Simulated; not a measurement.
We consider rock-salt BaSe, described by Hartree–Fock (PAW).

Run with plane-wave cutoff 460 eV, 8×8×8 k mesh, Fermi–Dirac smearing 0.01 eV, scalar-relativistic PAW data made under PBE.

Energies at three volumes about the minimum:

```
V (Å³/atom)  E − E_lowest (meV/atom)
-----------  -----------------------
39.779                          2.02
40.678                          0.00
41.695                          2.63
```

Q: Fit a parabola by hand: where is the minimum, what lattice constant follows, and what is the bulk modulus?

A: Slopes: (0.00 − 2.02)/(40.678 − 39.779) = -2.247 and (2.63 − 0.00)/(41.695 − 40.678) = 2.586 meV/Å³. Curvature E″ = 2 × (2.586 − (-2.247))/(41.695 − 39.779) = 5.045 meV/Å⁶. From the middle of the first interval, the slope vanishes at V0 = 40.2285 − (-2.247)/5.045 = 40.674 Å³/atom. B = V0 E″ = 40.674 × 5.045 meV/Å³ × 0.1602 GPa per meV/Å³ = 32.9 GPa. With 8 atoms in the cube, a = (8 × 40.674)^(1/3) = 6.878 Å. The full Birch–Murnaghan fit to all volumes gives V0 = 40.654 Å³/atom and B0 = 33.1 GPa.

Measured, for comparison: lattice constant a 6.595 Å (room temperature, no zero-point or thermal correction; as tabulated in Lucero et al. (2012), arXiv:1111.4515).

Note: the cell is over a tenth larger than the published one (another phase or state, or a fault of the published cell, is possible).
